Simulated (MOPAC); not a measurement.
Input for MOPAC: PM3 on B2, 2S+1 = 3, a point of a bond scan (R = 1.568 Å).

```
PM3 1SCF PRECISE CHARGE=0 UHF MS=1 THREADS=1
B2

B     -0.00000000 1    -0.00000000 1    -0.78400271 1
B      0.00000000 1     0.00000000 1     0.78400271 1
```

The log:

```
*******************************************************************************
 **                                                                           **
 **                              MOPAC v23.2.5                                **
 **                                                                           **
 *******************************************************************************
 ** MOPAC's Digital Object Identifier: https://doi.org/10.5281/zenodo.6511958 **
 **                                                                           **
 ** Please cite the open-source release paper for use of this MOPAC version:  **
 ** J. E. Moussa and J. J. P. Stewart (2026)                                  **
 ** MOPAC: An open-source semiempirical molecular orbital program             **
 ** J. Open Source Softw., 11(119), 8025, https://doi.org/10.21105/joss.08025 **
 *******************************************************************************

                              PM3 CALCULATION RESULTS

 *******************************************************************************
 *  PM3        - The PM3 Hamiltonian to be used
 *  UHF        - UNRESTRICTED HARTREE-FOCK CALCULATION
 *
 *
 *
 *                 CHARGE ON SYSTEM = 0
 *
 *
 *
 *  MS=        - IN MECI, MAGNETIC COMPONENT OF SPIN =  1.0
 *  PRECISE    - TIGHTER CRITERIA TO BE USED
 *  1SCF       - DO 1 SCF AND THEN STOP
 *  THREADS=1  - MULTI-THREADING NOT USED
 *  T=         - A TIME OF 172800.0 SECONDS REQUESTED
 *  DUMP=N     - RESTART FILE WRITTEN EVERY 7200.0 SECONDS REQUESTED
 *******************************************************************************
PM3 1SCF PRECISE CHARGE=0 UHF MS=1 THREADS=1
 B2

   ATOM   CHEMICAL          X               Y               Z
  NUMBER   SYMBOL      (ANGSTROMS)     (ANGSTROMS)     (ANGSTROMS)

     1       B         -0.00000000  *  -0.00000000  *  -0.78400271  *
     2       B          0.00000000  *   0.00000000  *   0.78400271  *



          CARTESIAN COORDINATES

    NO.       ATOM           X           Y           Z

     1         B         -0.0000     -0.0000     -0.7840
     2         B          0.0000      0.0000      0.7840

  B: (PM3): J. J. P. STEWART, J. MOL. MOD., 10, 155-164 (2004)

           Empirical Formula: B2  =     2 atoms



      MOLECULAR POINT GROUP   :   D*h


          UHF CALCULATION, NO. OF ALPHA ELECTRONS =    4
                           NO. OF BETA  ELECTRONS =    2

 -------------------------------------------------------------------------------
 PM3 1SCF PRECISE CHARGE=0 UHF MS=1 THREADS=1
 B2



     1SCF WAS SPECIFIED, SO BFGS WAS NOT USED
     SCF FIELD WAS ACHIEVED


                              PM3 CALCULATION
                                                       MOPAC v23.2.5 Linux




          FINAL HEAT OF FORMATION =        211.29447 KCAL/MOL =     884.05604 KJ/MOL


          COSMO AREA              =         72.87 SQUARE ANGSTROMS
          COSMO VOLUME            =         55.99 CUBIC ANGSTROMS

          IONIZATION POTENTIAL    =          8.947929 EV
          ALPHA SOMO LUMO (EV)    =         -8.948  0.346
          BETA  SOMO LUMO (EV)    =        -14.195  1.074
          NO. OF ALPHA ELECTRONS  =          4
          NO. OF BETA  ELECTRONS  =          2
          MOLECULAR WEIGHT        =         21.6200         POINT GROUP:  D*h

          MOLECULAR DIMENSIONS (Angstroms)

            Atom       Atom       Distance
            B     2    B     1     1.56801
            B     2    B     1     0.00000
            B     1    B     2     0.00000


          SCF CALCULATIONS        =          1





   ATOM   CHEMICAL          X               Y               Z
  NUMBER   SYMBOL      (ANGSTROMS)     (ANGSTROMS)     (ANGSTROMS)

     1       B         -0.00000000  *  -0.00000000  *  -0.78400271  *
     2       B          0.00000000  *   0.00000000  *   0.78400271  *

                             CARTESIAN COORDINATES

   1    B       -0.000000000    -0.000000000    -0.784002710
   2    B        0.000000000     0.000000000     0.784002710


           Empirical Formula: B2  =     2 atoms



      MOLECULAR POINT GROUP   :   D*h


          ALPHA EIGENVALUES
 -24.02027 -14.58884  -8.94793  -8.94793   0.34575   1.71672   1.71672   4.98464


           BETA EIGENVALUES
 -23.10225 -14.19493   1.07421   1.13395   1.13395   4.51873   4.51873   5.16018


              NET ATOMIC CHARGES AND DIPOLE CONTRIBUTIONS

  ATOM NO.   TYPE          CHARGE      No. of ELECS.   s-Pop       p-Pop
    1          B          -0.000000        3.0000     1.76658     1.23342
    2          B           0.000000        3.0000     1.76658     1.23342
 DIPOLE           X         Y         Z       TOTAL
 POINT-CHG.     0.000     0.000     0.000     0.000
 HYBRID         0.000     0.000    -0.000     0.000
 SUM            0.000     0.000     0.000     0.000


          ATOMIC ORBITAL ELECTRON POPULATIONS

     Atom    s        px        py        pz
    1  B   1.76658   0.50000   0.50000   0.23342
    2  B   1.76658   0.50000   0.50000   0.23342


                    (SZ)    =    1.000000
                    (S**2)  =    2.000515


          ATOMIC ORBITAL SPIN POPULATIONS

    Atom   Total    s     px     py     pz
         Atomic
    1  B  1.0000 -0.010  0.500  0.500  0.010
    2  B  1.0000 -0.010  0.500  0.500  0.010

 **********************
 *                    *
 * JOB ENDED NORMALLY *
 *                    *
 **********************




 == MOPAC DONE ==
```

The run finished.

Cost: around 0.020 core-seconds (rough).
